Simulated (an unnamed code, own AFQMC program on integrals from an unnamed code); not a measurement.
# BC+ (singlet): AFQMC on the coupled-cluster ladder at distance B1–C2 = 2.818 Å, cc-pVDZ

How near does AFQMC come to the top of the ladder for BC+ (singlet)?

The runs use the unnamed code, Gaussian basis, and an in-house AFQMC program on its integrals; all values are calculated; cc-pVDZ, frozen cores.

The runs, in order: Full CI; PBE (unrestricted); CCSD(T) on RHF; r2SCAN (unrestricted); Full CI; PBE0 (unrestricted); B3LYP (unrestricted); CCSDT(Q) on RHF; wB97M-V (unrestricted); CCSDTQ on RHF; B2PLYP (unrestricted); Phaseless AFQMC, CISD trial on RHF; Phaseless AFQMC, single-determinant trial on RHF; UHF; CCSD(T) on UHF; CCSDT(Q) on UHF; CCSDTQ on UHF; Phaseless AFQMC, CISD trial on UHF; Phaseless AFQMC, single-determinant trial on UHF.

8 further runs of the same task are left out: 8 that didn't finish. Runs told in other sessions of the task aren't counted.

## (1) What is computed

The geometry derives from a PBE0/def2-TZVP stationary point (not a proven minimum). One bond is set to the value named and the two fragments are kept rigid.

2 atoms, charge 1, spin multiplicity 1.

Atoms are counted from 1 here; the program's logs count them from 0.

No contacts short enough for the rule that draws bonds.

## (2) Full CI

in.yaml

```yaml
crystal:
  periodic: [false, false, false]
  atoms:
    - {symbol: B, position_ang: [0.000000, 0.000000, 0.000000]}
    - {symbol: C, position_ang: [0.000000, 0.000000, 2.818000]}
basis:
  gaussian: {orbitals: cc-pVDZ}
total_charge: 1
correlation: {method: fci, electrons: outside_noble_gas}
```

Run with:

```
dft run in.yaml --threads 1 --pin off --events-out ev --progress --plain --max-ram 24576MiB --backend cuda --devices 0, --max-vram 18GiB
```

The log of the run:

```text
Functional definition: HF
  name "HF"
  cite "Fock, Z. Phys. 61, 126 (1930) doi:10.1007/BF01340294"
  parent pbe
  exchange = exact_x
  correlation = 0
485 factors; integrals over basis functions are off by at most 9.5e-8 eV
mean field evaluation 1: about -1683.2831 eV, gradient 6.3e0 eV
mean field evaluation 2: about -1683.2831 eV, gradient 6.3e0 eV
mean field evaluation 4: about -1683.4964 eV, gradient 5.5e-1 eV
mean field evaluation 8: about -1683.4983 eV, gradient 1.0e-4 eV
mean field evaluation 16: about -1683.4961 eV, gradient 4.4e-1 eV
mean field evaluation 32: about -1682.4371 eV, gradient 3.4e-5 eV
mean field -1683.49833536 eV, -61.8674227085 hartree, gradient 9.5e-7 eV, S^2 0.000000; 5 other end points of the search recorded, 0 dependent functions left out; unrestricted orbitals would lower it
unrestricted determinant -1684.81519632 eV, -61.9158164560 hartree, S^2 1.1046
2 core orbitals not correlated: weight in the atoms' cores, before any rotation towards them, 1.000 or more for the frozen orbitals, at most 0.000 for the correlated occupied ones
reference -1683.49833536 eV, -61.8674227085 hartree; 3, 3 occupied and 23, 23 virtual orbitals, 485 factors
state -1688.16435332 eV, -62.0388957056 hartree
Total energy: -1688.16435332 eV, -62.0388957056 hartree
```

Wall time 6.5 s (1 × NVIDIA H100 80GB HBM3 with 1 thread of AMD EPYC 7R13 (Zen 3), shared host); peak host memory 1.5 GiB.

From the report: 1,690,944 determinants, symmetry A1.

## (3) PBE (unrestricted)

in.yaml, as its differences from that of step 2:

```diff
@@ -8,2 +8,4 @@
 total_charge: 1
-correlation: {method: fci, electrons: outside_noble_gas}
+magnetization: {spin_polarized: true, initial_magnetization: 0}
+hamiltonian: {xc: {name: PBE}}
+output: {orbitals: {seedname: orbitals}}
```

Run with:

```
dft run in.yaml --threads 1 --pin off --events-out ev --progress --plain --max-ram 8192MiB --backend cpu
```

The log of the run, shortened:

```text
Functional definition: PBE
  name "PBE"
  cite "Perdew, Burke & Ernzerhof, Phys. Rev. Lett. 77, 3865 (1996) doi:10.1103/PhysRevLett.77.3865"
  parent pbe
[...]
334 factors; their error is unknown
[...]
mean field -1690.17816959 eV, -62.1129020885 hartree, gradient 6.5e-6 eV, S^2 0.927151; 17 other end points of the search recorded, 0 dependent functions left out
reference -1690.17819663 eV, -62.1129030822 hartree; 5, 5 occupied and 23, 23 virtual orbitals, 334 factors
Total energy: -1690.17819663 eV, -62.1129030822 hartree
```

Run time: 2.4 s. Hardware: 1 thread of AMD EPYC 7R13 (Zen 3), shared host; peak memory 1.5 GiB.

From the report: ⟨S²⟩ of the determinant 0.927 (pure singlet: 0.00). The determinant of PBE (⟨S²⟩ 0.93) is far from a pure spin state, so its energy mixes those of several spin states; that is harmless only where they are near-degenerate.

## (4) CCSD(T) on RHF

in.yaml

```yaml
crystal:
  periodic: [false, false, false]
  atoms:
    - {symbol: B, position_ang: [0.000000, 0.000000, 0.000000]}
    - {symbol: C, position_ang: [0.000000, 0.000000, 2.818000]}
basis:
  gaussian: {orbitals: cc-pVDZ}
total_charge: 1
magnetization: {spin_polarized: false}
correlation: {method: ccsd_t, electrons: outside_noble_gas, hamiltonian_folder: ham}
```

Run with:

```
dft run in.yaml --threads 1 --pin off --events-out ev --progress --plain --max-ram 24576MiB --backend cuda --devices 0, --max-vram 18GiB
```

The log of the run, shortened:

```text
Functional definition: HF
  name "HF"
  cite "Fock, Z. Phys. 61, 126 (1930) doi:10.1007/BF01340294"
  parent pbe
[...]
266 factors; integrals over basis functions are off by at most 7.8e-4 eV
[...]
mean field -1683.49833497 eV, -61.8674226939 hartree, gradient 9.4e-7 eV, S^2 0.000000; 5 other end points of the search recorded, 0 dependent functions left out; unrestricted orbitals would lower it
[...]
determinant -1683.49833497 eV, -61.8674226939 hartree, with singles and doubles -1687.96292497 eV, -62.0314933504 hartree
determinant -1682.43705806 eV, -61.8284214870 hartree, with singles and doubles -1686.80843909 eV, -61.9890667767 hartree
unrestricted determinant -1684.81518887 eV, -61.9158161823 hartree, S^2 1.1046
2 core orbitals not correlated: weight in the atoms' cores, before any rotation towards them, 1.000 or more for the frozen orbitals, at most 0.000 for the correlated occupied ones
reference -1683.49833497 eV, -61.8674226939 hartree; 3, 3 occupied and 23, 23 virtual orbitals, 266 factors
second order -2.92106762 eV of doubles, -0.00000000 eV of singles
cycle   1  -4.46717381 eV  change   -2.6e-3 eV  update   6.5e-3
[...]
cycle  13  -4.48058138 eV  change    1.4e-6 eV  update   2.9e-6
perturbative correction -0.11933454 eV, -0.0043854633 hartree
Total energy: -1688.09825089 eV, -62.0364664859 hartree
```

Wall time 6 s (1 × NVIDIA H100 80GB HBM3 with 1 thread of AMD EPYC 7R13 (Zen 3), shared host); peak host memory 1.5 GiB.

From the report: correlation -4.5999 eV; T1 0.032; largest double amplitude 0.13.

This run also writes the integrals to the folder ham.

## (5) r2SCAN (unrestricted)

in.yaml, as its differences from that of step 4:

```diff
@@ -8,3 +8,3 @@
 total_charge: 1
-magnetization: {spin_polarized: false}
-correlation: {method: ccsd_t, electrons: outside_noble_gas, hamiltonian_folder: ham}
+magnetization: {spin_polarized: true, initial_magnetization: 0}
+hamiltonian: {xc: {name: r2SCAN}}
```

Run with:

```
dft run in.yaml --threads 1 --pin off --events-out ev --progress --plain --max-ram 8192MiB --backend cpu
```

The log of the run, shortened:

```text
Functional definition: r2SCAN
  name "r2SCAN"
  cite "Furness, Kaplan, Ning, Perdew & Sun, J. Phys. Chem. Lett. 11, 8208 (2020) doi:10.1021/acs.jpclett.0c02405"
  cite "Furness, Kaplan, Ning, Perdew & Sun, J. Phys. Chem. Lett. 11, 9248 (2020) doi:10.1021/acs.jpclett.0c03077"
  parent r2scan
[...]
334 factors; their error is unknown
[...]
mean field -1691.51632433 eV, -62.1620783683 hartree, gradient 2.5e-6 eV, S^2 1.029961; 16 other end points of the search recorded, 0 dependent functions left out
reference -1691.51633263 eV, -62.1620786733 hartree; 5, 5 occupied and 23, 23 virtual orbitals, 334 factors
Total energy: -1691.51633263 eV, -62.1620786733 hartree
```

Run time: 6 s. Hardware: 1 thread of AMD EPYC 7R13 (Zen 3), shared host; peak memory 1.5 GiB.

From the report: ⟨S²⟩ of the determinant 1.030 (pure singlet: 0.00). The determinant of r2SCAN (⟨S²⟩ 1.03) is far from a pure spin state, so its energy mixes those of several spin states; that is harmless only where they are near-degenerate.

## (6) Full CI

in.yaml

```yaml
hamiltonian:
  integrals:
    folder: ../ham
correlation: {method: fci}
```

Run with:

```
dft run in.yaml --threads 1 --pin off --events-out ev --progress --plain --max-ram 24576MiB --backend cuda --devices 0, --max-vram 18GiB
```

The log of the run:

```text
Functional definition: HF
  name "HF"
  cite "Fock, Z. Phys. 61, 126 (1930) doi:10.1007/BF01340294"
  parent pbe
  exchange = exact_x
  correlation = 0
reference -1683.49833497 eV, -61.8674226939 hartree; 3, 3 occupied and 23, 23 virtual orbitals, 266 factors
state -1688.16433474 eV, -62.0388950228 hartree
Total energy: -1688.16433474 eV, -62.0388950228 hartree
```

Wall time 3.8 s (1 × NVIDIA H100 80GB HBM3 with 1 thread of AMD EPYC 7R13 (Zen 3), shared host); peak host memory 1.5 GiB.

From the report: 1,690,944 determinants.

## (7) PBE0 (unrestricted)

in.yaml

```yaml
crystal:
  periodic: [false, false, false]
  atoms:
    - {symbol: B, position_ang: [0.000000, 0.000000, 0.000000]}
    - {symbol: C, position_ang: [0.000000, 0.000000, 2.818000]}
basis:
  gaussian: {orbitals: cc-pVDZ}
total_charge: 1
magnetization: {spin_polarized: true, initial_magnetization: 0}
hamiltonian: {xc: {name: PBE0}}
output: {orbitals: {seedname: orbitals}}
```

Run with:

```
dft run in.yaml --threads 1 --pin off --events-out ev --progress --plain --max-ram 8192MiB --backend cpu
```

The log of the run, shortened:

```text
Functional definition: PBE0
  name "PBE0"
  cite "Adamo & Barone, J. Chem. Phys. 110, 6158 (1999) doi:10.1063/1.478522"
  cite "Perdew, Burke & Ernzerhof, Phys. Rev. Lett. 77, 3865 (1996) doi:10.1103/PhysRevLett.77.3865"
  parent pbe
[...]
266 factors; integrals over basis functions are off by at most 7.8e-4 eV
[...]
mean field -1690.37655210 eV, -62.1201925113 hartree, gradient 2.8e-6 eV, S^2 1.021122; 7 other end points of the search recorded, 0 dependent functions left out
reference -1690.37657293 eV, -62.1201932767 hartree; 5, 5 occupied and 23, 23 virtual orbitals, 266 factors
Total energy: -1690.37657293 eV, -62.1201932767 hartree
```

Wall time 2 s (1 thread of AMD EPYC 7R13 (Zen 3), shared host); peak memory 1.5 GiB.

From the report: ⟨S²⟩ of the determinant 1.021 (pure singlet: 0.00). The determinant of PBE0 (⟨S²⟩ 1.02) is far from a pure spin state, so its energy mixes those of several spin states; that is harmless only where they are near-degenerate.

## (8) B3LYP (unrestricted)

in.yaml, as its differences from that of step 7:

```diff
@@ -9,3 +9,2 @@
 magnetization: {spin_polarized: true, initial_magnetization: 0}
-hamiltonian: {xc: {name: PBE0}}
-output: {orbitals: {seedname: orbitals}}
+hamiltonian: {xc: {name: B3LYP}}
```

Same command.

The log of the run, shortened:

```text
Functional definition: B3LYP
  name "B3LYP"
  cite "Stephens, Devlin, Chabalowski & Frisch, J. Phys. Chem. 98, 11623 (1994) doi:10.1021/j100096a001"
  cite "Becke, Phys. Rev. A 38, 3098 (1988) doi:10.1103/PhysRevA.38.3098"
  cite "Lee, Yang & Parr, Phys. Rev. B 37, 785 (1988) doi:10.1103/PhysRevB.37.785"
  cite "Vosko, Wilk & Nusair, Can. J. Phys. 58, 1200 (1980) doi:10.1139/p80-159"
[...]
266 factors; integrals over basis functions are off by at most 7.8e-4 eV
[...]
mean field -1693.01545400 eV, -62.2171703676 hartree, gradient 4.8e-6 eV, S^2 1.016534; 8 other end points of the search recorded, 0 dependent functions left out
reference -1693.01563967 eV, -62.2171771905 hartree; 5, 5 occupied and 23, 23 virtual orbitals, 266 factors
Total energy: -1693.01563967 eV, -62.2171771905 hartree
```

Wall time 1.8 s (1 thread of AMD EPYC 7R13 (Zen 3), shared host); peak memory 1.5 GiB.

From the report: ⟨S²⟩ of the determinant 1.017 (pure singlet: 0.00). The determinant of B3LYP (⟨S²⟩ 1.02) is far from a pure spin state, so its energy mixes those of several spin states; that is harmless only where they are near-degenerate.

## (9) CCSDT(Q) on RHF

in.yaml, as its differences from that of step 8:

```diff
@@ -8,3 +8,3 @@
 total_charge: 1
-magnetization: {spin_polarized: true, initial_magnetization: 0}
-hamiltonian: {xc: {name: B3LYP}}
+magnetization: {spin_polarized: false}
+correlation: {method: ccsdt_q, electrons: outside_noble_gas}
```

Run with:

```
dft run in.yaml --threads 1 --pin off --events-out ev --progress --plain --max-ram 24576MiB --backend cuda --devices 0, --max-vram 18GiB
```

The log of the run, shortened:

```text
Functional definition: HF
  name "HF"
  cite "Fock, Z. Phys. 61, 126 (1930) doi:10.1007/BF01340294"
  parent pbe
[...]
485 factors; integrals over basis functions are off by at most 9.5e-8 eV
[...]
mean field -1683.49833536 eV, -61.8674227085 hartree, gradient 9.5e-7 eV, S^2 0.000000; 5 other end points of the search recorded, 0 dependent functions left out; unrestricted orbitals would lower it
[...]
determinant -1683.49833536 eV, -61.8674227085 hartree, with singles and doubles -1687.96294409 eV, -62.0314940529 hartree
determinant -1682.43706112 eV, -61.8284215995 hartree, with singles and doubles -1686.80846388 eV, -61.9890676878 hartree
unrestricted determinant -1684.81519632 eV, -61.9158164560 hartree, S^2 1.1046
2 core orbitals not correlated: weight in the atoms' cores, before any rotation towards them, 1.000 or more for the frozen orbitals, at most 0.000 for the correlated occupied ones
reference -1683.49833536 eV, -61.8674227085 hartree; 3, 3 occupied and 23, 23 virtual orbitals, 485 factors
second order -2.92109098 eV of doubles, -0.00000000 eV of singles
cycle   1  -3.75598135 eV  change   -8.3e-1 eV  update   1.1e-1
[...]
cycle  27  -4.63403623 eV  change   -3.4e-7 eV  update   5.1e-7
perturbative correction -0.01954600 eV, -0.0007183022 hartree
Total energy: -1688.15191759 eV, -62.0384387011 hartree
```

It took 2.5 s on 1 × NVIDIA H100 80GB HBM3 with 1 thread of AMD EPYC 7R13 (Zen 3), shared host; peak host memory 1.5 GiB.

From the report: correlation -4.6536 eV; T1 0.037; largest double amplitude 0.15.

## (10) wB97M-V (unrestricted)

in.yaml, as its differences from that of step 9:

```diff
@@ -8,3 +8,4 @@
 total_charge: 1
-magnetization: {spin_polarized: false}
-correlation: {method: ccsdt_q, electrons: outside_noble_gas}
+magnetization: {spin_polarized: true, initial_magnetization: 0}
+hamiltonian: {xc: {name: wB97M-V}}
+output: {orbitals: {seedname: orbitals}}
```

Run with:

```
dft run in.yaml --threads 1 --pin off --events-out ev --progress --plain --max-ram 8192MiB --backend cpu
```

The log of the run, shortened:

```text
Functional definition: wB97M-V
  name "wB97M-V"
  cite "Mardirossian & Head-Gordon, J. Chem. Phys. 144, 214110 (2016) doi:10.1063/1.4952647"
  cite "Becke, J. Chem. Phys. 107, 8554 (1997) doi:10.1063/1.475007"
  cite "Vydrov & Van Voorhis, J. Chem. Phys. 133, 244103 (2010) doi:10.1063/1.3521275"
  # Of w^i u^j: cxij and so on, Table III.
[...]
  gx(w, u) = 1 - cx + cx01*u + cx10*w
  gss(w, u) = css00 + css04*u^4 + css10*w + css20*w^2 + css43*w^4*u^3
  gos(w, u) = cos00 + cos10*w + (cos20 + cos21*u)*w^2 + (cos60 + cos61*u)*w^6
[...]
      + integral(e_c_pw_mod_opposite_spin*gos(b97_w_opposite, b97_u_opposite)) + vv10(b, c)
266 factors; integrals over basis functions are off by at most 7.8e-4 eV
85 factors; integrals over basis functions are off by at most 4.9e-5 eV
[...]
mean field -1692.31858925 eV, -62.1915610602 hartree, gradient 6.2e-6 eV, S^2 0.866964; 8 other end points of the search recorded, 0 dependent functions left out
reference -1692.31861782 eV, -62.1915621102 hartree; 5, 5 occupied and 23, 23 virtual orbitals, 266 factors
Total energy: -1692.31861782 eV, -62.1915621102 hartree
```

Run time: 2.7 s. Hardware: 1 thread of AMD EPYC 7R13 (Zen 3), shared host; peak memory 1.5 GiB.

From the report: ⟨S²⟩ of the determinant 0.867 (pure singlet: 0.00). The determinant of wB97M-V (⟨S²⟩ 0.87) is far from a pure spin state, so its energy mixes those of several spin states; that is harmless only where they are near-degenerate.

## (11) CCSDTQ on RHF

in.yaml

```yaml
crystal:
  periodic: [false, false, false]
  atoms:
    - {symbol: B, position_ang: [0.000000, 0.000000, 0.000000]}
    - {symbol: C, position_ang: [0.000000, 0.000000, 2.818000]}
basis:
  gaussian: {orbitals: cc-pVDZ}
total_charge: 1
magnetization: {spin_polarized: false}
correlation: {method: ccsdtq, electrons: outside_noble_gas}
```

Run with:

```
dft run in.yaml --threads 1 --pin off --events-out ev --progress --plain --max-ram 24576MiB --backend cuda --devices 0, --max-vram 18GiB
```

The log of the run, shortened:

```text
Functional definition: HF
  name "HF"
  cite "Fock, Z. Phys. 61, 126 (1930) doi:10.1007/BF01340294"
  parent pbe
[...]
485 factors; integrals over basis functions are off by at most 9.5e-8 eV
[...]
mean field -1683.49833536 eV, -61.8674227085 hartree, gradient 9.5e-7 eV, S^2 0.000000; 5 other end points of the search recorded, 0 dependent functions left out; unrestricted orbitals would lower it
[...]
determinant -1683.49833536 eV, -61.8674227085 hartree, with singles and doubles -1687.96294409 eV, -62.0314940529 hartree
determinant -1682.43706112 eV, -61.8284215995 hartree, with singles and doubles -1686.80846388 eV, -61.9890676878 hartree
unrestricted determinant -1684.81519632 eV, -61.9158164560 hartree, S^2 1.1046
2 core orbitals not correlated: weight in the atoms' cores, before any rotation towards them, 1.000 or more for the frozen orbitals, at most 0.000 for the correlated occupied ones
reference -1683.49833536 eV, -61.8674227085 hartree; 3, 3 occupied and 23, 23 virtual orbitals, 485 factors
second order -2.92109098 eV of doubles, -0.00000000 eV of singles
cycle   1  -3.75598135 eV  change   -8.3e-1 eV  update   1.1e-1
[...]
cycle  35  -4.66490756 eV  change    1.3e-9 eV  update   5.2e-7
Total energy: -1688.16324293 eV, -62.0388548994 hartree
```

Run time: 3.1 s. Hardware: 1 × NVIDIA H100 80GB HBM3 with 1 thread of AMD EPYC 7R13 (Zen 3), shared host; peak host memory 1.5 GiB.

From the report: correlation -4.6649 eV; T1 0.037; largest double amplitude 0.15.

## (12) B2PLYP (unrestricted)

in.yaml, as its differences from that of step 11:

```diff
@@ -8,3 +8,4 @@
 total_charge: 1
-magnetization: {spin_polarized: false}
-correlation: {method: ccsdtq, electrons: outside_noble_gas}
+magnetization: {spin_polarized: true, initial_magnetization: 0}
+hamiltonian: {xc: {name: B2PLYP}}
+correlation: {electrons: outside_noble_gas}
```

Run with:

```
dft run in.yaml --threads 1 --pin off --events-out ev --progress --plain --max-ram 8192MiB --backend cpu
```

The log of the run, shortened:

```text
Functional definition: B2PLYP
  name "B2PLYP"
  cite "Grimme, J. Chem. Phys. 124, 034108 (2006) doi:10.1063/1.2148954"
  cite "Becke, Phys. Rev. A 38, 3098 (1988) doi:10.1103/PhysRevA.38.3098"
  cite "Lee, Yang & Parr, Phys. Rev. B 37, 785 (1988) doi:10.1103/PhysRevB.37.785"
[...]
266 factors; integrals over basis functions are off by at most 7.8e-4 eV
[...]
mean field -1690.30505826 eV, -62.1175651612 hartree, gradient 1.3e-6 eV, S^2 1.039381; 12 other end points of the search recorded, 0 dependent functions left out
2 core orbitals not correlated: weight in the atoms' cores, before any rotation towards them, 1.000 or more for the frozen orbitals, at most 0.000 for the correlated occupied ones
reference -1690.30517566 eV, -62.1175694756 hartree; 3, 3 occupied and 23, 23 virtual orbitals, 266 factors
second order -3.10905304 eV of doubles, -0.00000000 eV of singles
Total energy: -1691.14461998 eV, -62.1484184854 hartree
```

It took 1.8 s on 1 thread of AMD EPYC 7R13 (Zen 3), shared host; peak memory 1.5 GiB.

From the report: ⟨S²⟩ of the determinant 1.039 (pure singlet: 0.00). The determinant of B2PLYP (⟨S²⟩ 1.04) is far from a pure spin state, so its energy mixes those of several spin states; that is harmless only where they are near-degenerate.

## (13) Phaseless AFQMC, CISD trial on RHF

It reads the integrals that the CCSD(T) run on this determinant wrote.

Run with:

```
afqmc ham --method phaseless --trial cisd --walkers 4000 --populations 20 --least-time 60 --time-step 0.005 --steps-per-block 50 --equilibration-blocks 40 --max-blocks 4000 --target-error 0.00029 --factor-cut 1e-05 --seed 9808 --release-times 0.24,0.51,0.99,1.62,2.4 --release-step 0.03 --release-every 3 --taylor-order 6
```

The log of the run:

```text
orbitals 26  electrons 3 3  factors 163 of 266
reference energy -61.86742269 Eh
CCSD correlation -0.16465766 Eh in 17 cycles, weight of the determinant in the CISD state 0.8176
energy of the start -62.032084 Eh
 block  time / (1/Eh)  mean weight  energy / Eh
     1     0.250  0.9999  -62.030047
     2     0.500  0.9999  -62.030011
     3     0.750  0.9999  -62.030612
     4     1.000  0.9998  -62.031266
     5     1.250  0.9999  -62.032268
     6     1.500  1.0000  -62.032832
     7     1.750  1.0001  -62.033093
     8     2.000  1.0000  -62.033597
     9     2.250  0.9999  -62.034090
    10     2.500  0.9999  -62.034129
    11     2.750  0.9999  -62.034690
    13     3.250  1.0000  -62.035923
    15     3.750  0.9999  -62.036006
    17     4.250  1.0000  -62.036066
    19     4.750  1.0001  -62.036582
    21     5.250  0.9999  -62.037038
    23     5.750  1.0001  -62.037448
    25     6.250  0.9998  -62.037123
    27     6.750  0.9999  -62.038245
    29     7.250  1.0002  -62.037441
    31     7.750  1.0002  -62.037725
    33     8.250  1.0000  -62.037302
    35     8.750  1.0001  -62.037649
    37     9.250  1.0001  -62.037452
    39     9.750  0.9998  -62.036701
    41    10.250  1.0001  -62.037939
    43    10.750  0.9995  -62.036290
    45    11.250  0.9999  -62.037857
    47    11.750  1.0000  -62.036729
    49    12.250  0.9996  -62.036294
    51    12.750  0.9998  -62.036450
    53    13.250  1.0002  -62.037670
    55    13.750  0.9998  -62.036999
    57    14.250  1.0001  -62.037156
    59    14.750  1.0000  -62.037551
    61    15.250  0.9997  -62.037783
    63    15.750  1.0002  -62.036799
    65    16.250  1.0000  -62.038088
    67    16.750  1.0002  -62.038621
    69    17.250  1.0005  -62.038515
    71    17.750  0.9999  -62.037111
    73    18.250  1.0001  -62.039279
    75    18.750  0.9998  -62.038544
    77    19.250  0.9999  -62.036998
    79    19.750  0.9995  -62.037051
    81    20.250  1.0002  -62.036322
    83    20.750  0.9999  -62.038112
    85    21.250  1.0000  -62.037245
    87    21.750  1.0001  -62.037475
    89    22.250  0.9997  -62.037596
error from the spread of 20 populations
released: time / (1/Eh)  energy / Eh  error  mean overlap
  0.24  -62.037847  0.000223  0.9978
  0.51  -62.038402  0.000200  0.9960
  0.99  -62.038913  0.000245  0.9964
  1.62  -62.039512  0.000359  1.0006
  2.40  -62.039421  0.000465  1.0036
energy -62.037453 +/- 0.000261 Eh
```

Energy -1688.1251 ± 0.0071 eV. Caveats: constraint bias not in the error.

(Part 1 of 2 ends here.)
